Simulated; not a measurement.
Chalcopyrite CdSiAs2 (structure not from a measured cell) was calculated with PBEsol (plane waves, PAW).

Settings: plane-wave cutoff 520 eV, 8×8×8 k mesh, Fermi–Dirac smearing 0.01 eV, scalar-relativistic PAW data made under PBE.

Cell (relaxed with PBEsol):

```cif
data_As4Cd2Si2
_chemical_formula_sum 'Cd2 Si2 As4'
_space_group_name_H-M_alt 'P 1'
_space_group_IT_number 1
_cell_length_a 6.87691
_cell_length_b 6.87691
_cell_length_c 6.87691
_cell_angle_alpha 129.413
_cell_angle_beta 129.413
_cell_angle_gamma 74.346
loop_
_space_group_symop_operation_xyz
  'x, y, z'
loop_
_atom_site_label
_atom_site_type_symbol
_atom_site_fract_x
_atom_site_fract_y
_atom_site_fract_z
_atom_site_occupancy
Cd1 Cd 0.75000 0.25000 0.50000 1
Cd2 Cd 0.00000 0.00000 0.00000 1
Si1 Si 0.25000 0.75000 0.50000 1
Si2 Si 0.50000 0.50000 0.00000 1
As1 As 0.58776 0.12500 0.96276 1
As2 As 0.87500 0.83776 0.46276 1
As3 As 0.16224 0.62500 0.03724 1
As4 As 0.37500 0.41224 0.53724 1
```

Estimate the band gap that the calculation returns.


- band gap: 0.60 eV

Measured, for comparison: band gap 1.55 eV (temperature not stated, no zero-point or thermal correction, direct, our sources range from 1.55 to 1.60; as tabulated in Rashkeev et al. (1999), arXiv:cond-mat/9809378).

Spin–orbit coupling is not included.

Static lattice: no zero-point or thermal effects.

Cost on a shared machine: roughly 4 core-minutes.
